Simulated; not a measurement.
# C3H6O: geometry at several levels

Wanted for C3H6O: geometry at several levels.

Method: the levels named in each step.

**1. Starting point**

Bond lengths: C1–C2 1.507 Å, C2–C3 1.464 Å, C2–O4 1.398 Å, C3–O4 1.399 Å, C1–H5 1.087 Å, C1–H6 1.088 Å, C1–H7 1.088 Å, C2–H8 1.089 Å, C3–H9 1.084 Å, C3–H10 1.084 Å. Angles (14 of 19 angles, heavy atoms first): C1–C2–C3 121.5°, C1–C2–O4 118.3°, C3–C2–O4 58.5°, C2–C3–O4 58.4°, C2–O4–C3 63.1°, C1–C2–H8 114.9°, C3–C2–H8 117.5°, O4–C2–H8 114.2°, C2–C1–H5 110.2°, C2–C1–H6 110.1°, C2–C1–H7 109.8°, C2–C3–H9 119.4°, C2–C3–H10 119.9°, O4–C3–H9 115.6°.

As a file:

```xyz
10

C    -1.5203   -0.2940    0.2598
C    -0.2671    0.2606   -0.3666
C     0.9711   -0.5191   -0.4215
O     0.8177    0.5507    0.4666
H    -1.2669   -0.9614    1.0794
H    -2.1343    0.5153    0.6479
H    -2.0928   -0.8415   -0.4857
H    -0.4343    0.9937   -1.1540
H     1.0011   -1.5030    0.0325
H     1.6744   -0.3609   -1.2313
```

**2. A rough first relaxation, PBE-D4/def2-SVP**

Contents of input.yaml:

```yaml
crystal:
  periodic: [false, false, false]
  atoms:
    - { symbol: C, position_ang: [-1.52028, -0.29401, 0.25979] }
    - { symbol: C, position_ang: [-0.26705, 0.26063, -0.36656] }
    - { symbol: C, position_ang: [0.97106, -0.51914, -0.4215] }
    - { symbol: O, position_ang: [0.81769, 0.55072, 0.46657] }
    - { symbol: H, position_ang: [-1.26687, -0.96142, 1.07935] }
    - { symbol: H, position_ang: [-2.13428, 0.51534, 0.64794] }
    - { symbol: H, position_ang: [-2.09284, -0.84146, -0.48566] }
    - { symbol: H, position_ang: [-0.4343, 0.99373, -1.15401] }
    - { symbol: H, position_ang: [1.00112, -1.50303, 0.0325] }
    - { symbol: H, position_ang: [1.67439, -0.36092, -1.23128] }
basis:
  gaussian: { orbitals: def2-SVP }
hamiltonian:
  xc: pbe
  dispersion: d4
relax:
  f_tol: 0.03
  max_steps: 200
```

Command:

```bash
$ dft run input.yaml --threads 4 --pin off --max-ram 10240MiB --backend cpu --events-out ev --progress --plain --runs-dir out
```

Further steps of the session: Relaxation, HF/STO-3G; Relaxation, HF/6-31G*; Relaxation, LDA/def2-SVP; Relaxation, PBE-D4/def2-SVP.

What does the calculation give? Wanted: C1–C2 at PBE-D4/def2-SVP; C2–C3 at PBE-D4/def2-SVP; C2–O4 at PBE-D4/def2-SVP.

The runs gave:

| quantity | value |
| --- | --- |
| C1–C2 at PBE-D4/def2-SVP | 1.508 Å |
| C2–C3 at PBE-D4/def2-SVP | 1.476 Å |
| C2–O4 at PBE-D4/def2-SVP | 1.433 Å |

In words: The C–C distance spreads over 0.040 Å, from LDA/def2-SVP (shortest) to HF/STO-3G. A measured dipole moment of C3H6O is 2.01 D (NIST CCCBDB Release 22 (SRD 101), experimental dipoles); the calculated 1.79 D misses it by -10.9 %. That is PBE-D4/def2-SVP.

**Sources of the measured values.**

Propylene oxide is a strained C–C–O ring with a methyl group on one carbon, which makes the molecule a chiral asymmetric top with a hindered threefold rotor.

The overall shape is fixed by the rotational constants, given here in Watson's A-reduction. For the main isotopologue in its first excited torsional state, v₂₄ = 1, millimetre and submillimetre spectra of the vapour at room temperature give A = 18014.52121 ± 0.00033, B = 6670.114709 ± 0.000091 and C = 5944.996211 ± 0.000098 MHz with the ERHAM program [2]. An XIAM fit shifts B up and C down by about 0.7 MHz each [2], far more than the fit errors.

With the ring CH₂ group deuterated (CH₃CHCD₂O), millimetre-wave spectra of the racemic gas give ground-state values of A = 15916.94408 ± 0.00033, B = 6246.89029 ± 0.00057 and C = 5545.60017 ± 0.00058 MHz from an XIAM fit [1]. Both sets include vibrational averaging, which typically lowers such constants by up to about 1 % from those of the equilibrium structure.

The methyl group turns against a barrier V₃ derived from torsional splittings. For the main isotopologue, earlier work quoted in the papers gives 895 ± 5 cm⁻¹ [1] and, for the ground state, 892.71 ± 0.58 cm⁻¹ [1, 2]. The first excited torsional state gives 894.508 ± 0.026 cm⁻¹ in an XIAM fit with the reduced rotational constant F₀ fixed [2], and 898.661 ± 0.089 cm⁻¹ in a quoted analysis [1]. The deuterated species gives 882.8 ± 1.7 cm⁻¹ with that constant fitted, which directly affects V₃ [1]. Since the Born–Oppenheimer potential is the same for both isotopologues, the lower value must reflect the effective model or vibrational averaging, not a different electronic barrier.

The polar ring gives dipole components of 0.95, 1.67 and 0.56 D along the principal axes a, b and c, quoted from earlier work [2].

Sources

[1] "The Millimeter-Wave Spectrum of Doubly Deuterated Propylene Oxide CH$_3$CHCD$_2$O" (2021, arXiv:2104.08151)
[2] "Deciphering the Rotational Spectrum of the First Excited Torsional State of Propylene Oxide" (2021, arXiv:2105.10248)

From NIST CCCBDB Release 22 (SRD 101), experimental dipoles, for the gas of C3H6O: dipole moment 2.01 D.

Cost: 5 timed runs behind this (inputs of 10 atoms) took 2.4 to 4.3 s of wall time each (median 2.9 s), on 4 threads of Intel Xeon Platinum 8223CL (Skylake/Cascade Lake). Among them: PBE-D4/def2-SVP relaxation, 2.4 s; LDA/def2-SVP relaxation, 2.9 s. Each time covers all that its run computed. The hosts were shared, and the program was a development build.
